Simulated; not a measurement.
# C₂H₂OS₂: a spread of methods and bases

Aim: run C₂H₂OS₂ under a spread of inputs, and see what each costs and gives.

Computed with an electronic-structure code, Gaussian basis. Level: the settings change from run to run.

## (1) The molecule

An earlier PBE0-D4 in a triple-zeta def2 set relaxation fixed the geometry.

SMILES `O=CSC=S`, 7 atoms, charge 0, spin multiplicity 1.

Atoms are counted from 1 here; the program's logs count them from 0.

Bond lengths: O1–C2 1.193 Å, C2–S3 1.785 Å, C2–H6 1.104 Å, S3–C4 1.732 Å, C4–S5 1.608 Å, C4–H7 1.091 Å. Angles: O1–C2–S3 125.9°, O1–C2–H6 123.7°, S3–C2–H6 110.3°, C2–S3–C4 100.7°, S3–C4–S5 123.9°, S3–C4–H7 112.2°, S5–C4–H7 123.9°.

## (2) wB97/6-31G*

Set apart from the defaults: atoms shaken by 0.03 Å, high accuracy.

The input, in.yaml:

```yaml
crystal:
  periodic: [false, false, false]
  atoms:
    - {symbol: O, position_ang: [-1.478240, -0.987173, 0.391956]}
    - {symbol: C, position_ang: [-0.649703, -0.596594, 1.143017]}
    - {symbol: S, position_ang: [0.765774, 0.383744, 0.718910]}
    - {symbol: C, position_ang: [0.581725, 0.499704, -1.017535]}
    - {symbol: S, position_ang: [1.594723, 1.323143, -1.986468]}
    - {symbol: H, position_ang: [-0.690817, -0.724399, 2.202569]}
    - {symbol: H, position_ang: [-0.279337, 0.035100, -1.392387]}
basis:
  gaussian: {orbitals: "6-31G*"}
hamiltonian: {xc: {name: wB97}}
accuracy: high
output: {forces: true}
```

Started as:

```bash
> dft run in.yaml --threads 2 --pin off --events-out ev --progress --plain --max-ram 4352MiB
```

Standard output:

```text
Functional definition: wB97
  name "wB97"
  cite "Chai & Head-Gordon, J. Chem. Phys. 128, 084106 (2008) doi:10.1063/1.2834918"
  cite "Becke, J. Chem. Phys. 107, 8554 (1997) doi:10.1063/1.475007"
  parameter omega = 0.4/bohr
  parameter cx1 = 1.13116
  parameter cx2 = -2.74915
  parameter cx3 = 12.0900
  parameter cx4 = -5.71642
  parameter css1 = -2.55352
  parameter css2 = 11.8926
  parameter css3 = -26.9452
  parameter css4 = 17.0927
  parameter cos1 = 3.99051
  parameter cos2 = -17.0066
  parameter cos3 = 1.07292
  parameter cos4 = 8.88211
  # The coefficients of nought are those of the uniform gas.
  exchange = spin_sum(e_x_unif_sr(omega)*poly(b97_u_x, 1, cx1, cx2, cx3, cx4)) + exact_x_lr(omega)
  correlation = spin_sum(e_c_pw_same_spin*poly(b97_u_same, 1, css1, css2, css3, css4))
      + integral(e_c_pw_opposite_spin*poly(b97_u_opposite, 1, cos1, cos2, cos3, cos4))
1837 factors; integrals over basis functions are off by at most 4.0e-9 eV
497 factors; integrals over basis functions are off by at most 3.4e-9 eV
mean field evaluation 1: about -25817.1133 eV, gradient 4.3e1 eV
mean field evaluation 2: about -25814.4539 eV, gradient 6.1e1 eV
mean field evaluation 4: about -25820.9330 eV, gradient 1.9e0 eV
mean field evaluation 8: about -25820.9441 eV, gradient 2.0e-1 eV
mean field evaluation 16: about -25820.9445 eV, gradient 2.9e-4 eV
mean field -25820.94452325 eV, -948.9022091645 hartree, gradient 3.7e-8 eV, S^2 0.000000; 0 other end points of the search recorded, 0 dependent functions left out
the calculation of the forces begins
reference -25820.94452257 eV, -948.9022091397 hartree; 27, 27 occupied and 60, 60 virtual orbitals, 1837 factors
Total energy: -25820.94452257 eV, -948.9022091397 hartree
Atom 0 at    -1.478240    -0.987173     0.391956 Å, force    -1.139227    -0.708861    -1.228687 eV/Å
Atom 1 at    -0.649703    -0.596594     1.143017 Å, force     0.827322     0.942760    -0.065250 eV/Å
Atom 2 at     0.765774     0.383744     0.718910 Å, force     0.405975     0.110293    -0.358390 eV/Å
Atom 3 at     0.581725     0.499704    -1.017535 Å, force     1.873882     1.418045     0.255858 eV/Å
Atom 4 at     1.594723     1.323143    -1.986468 Å, force    -0.403033    -0.434778     0.502144 eV/Å
Atom 5 at    -0.690817    -0.724399     2.202569 Å, force    -0.043676    -0.354833     1.402831 eV/Å
Atom 6 at    -0.279337     0.035100    -1.392387 Å, force    -1.521242    -0.972625    -0.508506 eV/Å
Dipole moment:    -0.126292    -0.153907     0.487459 e Å
```

Wall time 16 s (2 threads of Arm Neoverse V2, shared host); peak memory 0.43 GiB.

Largest force 2.364 eV/Å, dipole 2.53 D.

## (3) wB97/def2-TZVP

This run has atoms shaken by 0.15 Å, high accuracy, the search for lower states set to full.

The input, in.yaml:

```yaml
crystal:
  periodic: [false, false, false]
  atoms:
    - {symbol: O, position_ang: [-1.587822, -0.839623, 0.314927]}
    - {symbol: C, position_ang: [-0.600231, -0.562410, 1.070337]}
    - {symbol: S, position_ang: [0.856577, 0.568861, 0.731737]}
    - {symbol: C, position_ang: [0.672118, 0.708913, -0.868463]}
    - {symbol: S, position_ang: [1.326903, 1.424395, -2.179773]}
    - {symbol: H, position_ang: [-0.703901, -0.864943, 1.971802]}
    - {symbol: H, position_ang: [-0.196358, 0.046898, -1.212004]}
basis:
  gaussian: {orbitals: def2-TZVP}
hamiltonian: {xc: {name: wB97}}
accuracy: high
scf: {lower_state_search: full}
output: {forces: true}
```

The command is unchanged.

Standard output:

```text
Functional definition: wB97
  name "wB97"
  cite "Chai & Head-Gordon, J. Chem. Phys. 128, 084106 (2008) doi:10.1063/1.2834918"
  cite "Becke, J. Chem. Phys. 107, 8554 (1997) doi:10.1063/1.475007"
  parameter omega = 0.4/bohr
  parameter cx1 = 1.13116
  parameter cx2 = -2.74915
  parameter cx3 = 12.0900
  parameter cx4 = -5.71642
  parameter css1 = -2.55352
  parameter css2 = 11.8926
  parameter css3 = -26.9452
  parameter css4 = 17.0927
  parameter cos1 = 3.99051
  parameter cos2 = -17.0066
  parameter cos3 = 1.07292
  parameter cos4 = 8.88211
  # The coefficients of nought are those of the uniform gas.
  exchange = spin_sum(e_x_unif_sr(omega)*poly(b97_u_x, 1, cx1, cx2, cx3, cx4)) + exact_x_lr(omega)
  correlation = spin_sum(e_c_pw_same_spin*poly(b97_u_same, 1, css1, css2, css3, css4))
      + integral(e_c_pw_opposite_spin*poly(b97_u_opposite, 1, cos1, cos2, cos3, cos4))
3077 factors; integrals over basis functions are off by at most 7.5e-9 eV
631 factors; integrals over basis functions are off by at most 7.5e-9 eV
mean field evaluation 1: about -25818.9760 eV, gradient 4.5e1 eV
mean field evaluation 2: about -25818.9754 eV, gradient 4.5e1 eV
mean field evaluation 4: about -25822.9945 eV, gradient 4.3e0 eV
mean field evaluation 8: about -25823.0698 eV, gradient 6.8e-1 eV
mean field evaluation 16: about -25823.0738 eV, gradient 2.0e-3 eV
mean field evaluation 32: about -25823.0738 eV, gradient 6.4e-8 eV
mean field -25823.07380125 eV, -948.9804586878 hartree, gradient 6.4e-8 eV, S^2 0.000000; 0 other end points of the search recorded, 0 dependent functions left out
the calculation of the forces begins
reference -25823.07380044 eV, -948.9804586581 hartree; 27, 27 occupied and 152, 152 virtual orbitals, 3077 factors
Total energy: -25823.07380044 eV, -948.9804586581 hartree
Atom 0 at    -1.587822    -0.839623     0.314927 Å, force     4.913082     1.439569     2.308558 eV/Å
Atom 1 at    -0.600231    -0.562410     1.070337 Å, force    -3.552021     1.928588    -9.076009 eV/Å
Atom 2 at     0.856577     0.568861     0.731737 Å, force    -0.591594    -1.118318     3.080615 eV/Å
Atom 3 at     0.672118     0.708913    -0.868463 Å, force    -2.264928    -1.143624    -5.270897 eV/Å
Atom 4 at     1.326903     1.424395    -2.179773 Å, force     0.438823     0.215655     1.292745 eV/Å
Atom 5 at    -0.703901    -0.864943     1.971802 Å, force     0.177846    -2.102422     6.856457 eV/Å
Atom 6 at    -0.196358     0.046898    -1.212004 Å, force     0.878793     0.780553     0.808531 eV/Å
Dipole moment:     0.029026    -0.213927     0.692955 e Å
```

Run time: 34 s. Hardware: 2 threads of Arm Neoverse V2, shared host; peak memory 1 GiB.

Largest force 9.935 eV/Å, dipole 3.49 D.

## (4) rPW86-PBE/aug-cc-pVTZ

Set apart from the defaults: unrestricted orbitals, atoms shaken by 0.03 Å, D3(BJ) with three-body dispersion.

The input, in.yaml:

```yaml
crystal:
  periodic: [false, false, false]
  atoms:
    - {symbol: O, position_ang: [-1.470128, -0.980193, 0.294545]}
    - {symbol: C, position_ang: [-0.610443, -0.533554, 1.165014]}
    - {symbol: S, position_ang: [0.801780, 0.422005, 0.678097]}
    - {symbol: C, position_ang: [0.645785, 0.469367, -1.002790]}
    - {symbol: S, position_ang: [1.682342, 1.318916, -1.968655]}
    - {symbol: H, position_ang: [-0.686402, -0.733979, 2.207480]}
    - {symbol: H, position_ang: [-0.328253, -0.043145, -1.397401]}
basis:
  gaussian: {orbitals: aug-cc-pVTZ}
magnetization: {spin_polarized: true, initial_magnetization: 0}
hamiltonian: {xc: {name: rPW86-PBE}, dispersion: d3bjatm}
output: {forces: true}
```

Launched as before.

Standard output:

```text
Functional definition: rPW86-PBE
  name "rPW86-PBE"
  cite "Murray, Lee & Langreth, J. Chem. Theory Comput. 5, 2754 (2009) doi:10.1021/ct900365q"
  cite "Perdew, Burke & Ernzerhof, Phys. Rev. Lett. 77, 3865 (1996) doi:10.1103/PhysRevLett.77.3865"
  parent pbe
  exchange = rpw86_x
  correlation = pbe_c
1415 factors; their error is unknown
mean field evaluation 1: about -25836.8400 eV, gradient 6.1e1 eV
mean field evaluation 2: about -25581.1975 eV, gradient 1.8e2 eV
mean field evaluation 4: about -25840.5101 eV, gradient 5.7e1 eV
mean field evaluation 8: about -25853.4989 eV, gradient 7.2e-1 eV
mean field evaluation 16: about -25853.4562 eV, gradient 3.2e-3 eV
mean field -25853.45621062 eV, -950.0969916381 hartree, gradient 5.8e-5 eV, S^2 0.000000; 1 other end points of the search recorded, 0 dependent functions left out
the calculation of the forces begins
reference -25853.45635313 eV, -950.0969968753 hartree; 27, 27 occupied and 257, 257 virtual orbitals, 1415 factors
Total energy: -25853.64810177 eV, -950.1040435078 hartree
Atom 0 at    -1.470128    -0.980193     0.294545 Å, force     2.880531     1.474525     3.455896 eV/Å
Atom 1 at    -0.610443    -0.533554     1.165014 Å, force    -3.214205    -1.617117    -4.742404 eV/Å
Atom 2 at     0.801780     0.422005     0.678097 Å, force     0.545823     0.075596     1.544281 eV/Å
Atom 3 at     0.645785     0.469367    -1.002790 Å, force    -1.572556    -0.090898    -2.327375 eV/Å
Atom 4 at     1.682342     1.318916    -1.968655 Å, force    -0.255785    -0.390151     0.260025 eV/Å
Atom 5 at    -0.686402    -0.733979     2.207480 Å, force    -0.083887    -0.138240     1.115180 eV/Å
Atom 6 at    -0.328253    -0.043145    -1.397401 Å, force     1.700079     0.686286     0.694397 eV/Å
Dipole moment:     0.041958    -0.028516     0.505287 e Å
```

Run time: 27 s. Hardware: 2 threads of Arm Neoverse V2, shared host; peak memory 0.62 GiB.

Largest force 5.953 eV/Å, dipole 2.44 D, ⟨S²⟩ 0.000.

## (5) rPW86-PBE/def2-mTZVP

Options: D3(BJ) dispersion.

The input, in.yaml:

```yaml
crystal:
  periodic: [false, false, false]
  atoms:
    - {symbol: O, position_ang: [-1.439030, -0.994348, 0.343914]}
    - {symbol: C, position_ang: [-0.627216, -0.576459, 1.111288]}
    - {symbol: S, position_ang: [0.802120, 0.407594, 0.692145]}
    - {symbol: C, position_ang: [0.619226, 0.526898, -1.026495]}
    - {symbol: S, position_ang: [1.638609, 1.321222, -1.982850]}
    - {symbol: H, position_ang: [-0.665159, -0.753747, 2.200740]}
    - {symbol: H, position_ang: [-0.267152, 0.000843, -1.384343]}
basis:
  gaussian: {orbitals: def2-mTZVP}
hamiltonian: {xc: {name: rPW86-PBE}, dispersion: d3bj}
```

The command is unchanged.

Standard output:

```text
Functional definition: rPW86-PBE
  name "rPW86-PBE"
  cite "Murray, Lee & Langreth, J. Chem. Theory Comput. 5, 2754 (2009) doi:10.1021/ct900365q"
  cite "Perdew, Burke & Ernzerhof, Phys. Rev. Lett. 77, 3865 (1996) doi:10.1103/PhysRevLett.77.3865"
  parent pbe
  exchange = rpw86_x
  correlation = pbe_c
1060 factors; their error is unknown
mean field evaluation 1: about -25839.9202 eV, gradient 8.0e1 eV
mean field evaluation 2: about -25746.0467 eV, gradient 2.0e2 eV
mean field evaluation 4: about -25849.4563 eV, gradient 4.0e1 eV
mean field evaluation 8: about -25853.0393 eV, gradient 3.8e-1 eV
mean field evaluation 16: about -25853.0011 eV, gradient 3.8e-4 eV
mean field -25853.00110448 eV, -950.0802667962 hartree, gradient 7.6e-5 eV, S^2 0.000000; 0 other end points of the search recorded, 0 dependent functions left out
reference -25853.00119941 eV, -950.0802702848 hartree; 27, 27 occupied and 85, 85 virtual orbitals, 1060 factors
Total energy: -25853.19317589 eV, -950.0873252902 hartree
```

It took 3.4 s on 2 threads of Arm Neoverse V2, shared host.

## (6) B97/STO-3G

Changes to in.yaml since step 5:

```diff
@@ -11,3 +11,3 @@
 basis:
-  gaussian: {orbitals: def2-mTZVP}
-hamiltonian: {xc: {name: rPW86-PBE}, dispersion: d3bj}
+  gaussian: {orbitals: STO-3G}
+hamiltonian: {xc: {name: B97}}
```

Same command.

Standard output:

```text
Functional definition: B97
  name "B97"
  cite "Becke, J. Chem. Phys. 107, 8554 (1997) doi:10.1063/1.475007"
  parameter cx = 0.1943
  parameter cx0 = 0.8094
  parameter cx1 = 0.5073
  parameter cx2 = 0.7481
  parameter css0 = 0.1737
  parameter css1 = 2.3487
  parameter css2 = -2.4868
  parameter cos0 = 0.9454
  parameter cos1 = 0.7471
  parameter cos2 = -4.5961
  exchange = spin_sum(e_x_unif_s*poly(b97_u_x, cx0, cx1, cx2)) + cx*exact_x
  correlation = spin_sum(e_c_pw_same_spin*poly(b97_u_same, css0, css1, css2))
      + integral(e_c_pw_opposite_spin*poly(b97_u_opposite, cos0, cos1, cos2))
436 factors; integrals over basis functions are off by at most 2.3e-5 eV
mean field evaluation 1: about -25522.5926 eV, gradient 3.1e1 eV
mean field evaluation 2: about -25505.7060 eV, gradient 8.8e1 eV
mean field evaluation 4: about -25525.6583 eV, gradient 2.6e0 eV
mean field evaluation 8: about -25525.6566 eV, gradient 5.0e-2 eV
mean field -25525.65665591 eV, -938.0505801932 hartree, gradient 1.9e-5 eV, S^2 0.000000; 0 other end points of the search recorded, 0 dependent functions left out
reference -25525.65666719 eV, -938.0505806077 hartree; 27, 27 occupied and 8, 8 virtual orbitals, 436 factors
Total energy: -25525.65666719 eV, -938.0505806077 hartree
```

It took 1.2 s on 2 threads of Arm Neoverse V2, shared host.

[end of part 1 of 2]
